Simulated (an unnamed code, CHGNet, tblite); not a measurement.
## 2H WS₂: properties by level of theory

Reference values: lattice constant a 3.153 Å (measured, 300 K, not corrected to a static lattice; as tabulated in arXiv:1605.07067); lattice parameter c 12.323 Å (measured, 300 K, no zero-point or thermal correction; as tabulated in arXiv:1605.07067).

| level (code) | equilibrium lattice constant a (Å) | lattice parameter c (Å) |
|---|---|---|
| GFN2-xTB (tblite) | 3.207 | 11.787 |
| CHGNet-r²SCAN (CHGNet) | 3.181 | 13.460 |
| PBE+SOC (unnamed code) | 3.187 | 14.883 |
| PBEsol (unnamed code) | 3.146 | 12.694 |
| rVV10 (unnamed code) | 3.214 | 12.480 |

Differences from the reference values (errors of the level alone only where the reference is corrected to a static lattice):

```tsv
level	lattice constant a (%)	lattice parameter c (%)
GFN2-xTB	+1.71	-4.35
CHGNet-r²SCAN	+0.89	+9.23
PBE+SOC	+1.08	+21
PBEsol	-0.22	+3.01
rVV10	+1.93	+1.27
```

Nearest: lattice constant a, not ranked (reference at room or unstated temperature); lattice parameter c, not ranked (reference at room or unstated temperature).

Machine-learned potentials (CHGNet-r²SCAN) are trained on DFT data, which may include these solids.

Caveats: the cell comes from a level without a dispersion term, which matters for the spacing of layers, chains or molecules (PBE+SOC, PBEsol); the method was fitted mainly to molecules (GFN2-xTB); the run uses a supercell at the zone centre in place of a k mesh (GFN2-xTB). The unnamed code's density-functional and Hartree–Fock values are scalar-relativistic unless marked +SOC, with PAW data made under PBE.

Differences are worked out from the printed values.

The computed numbers hold no vibrational or temperature effects.

The unnamed code is an electronic-structure program.
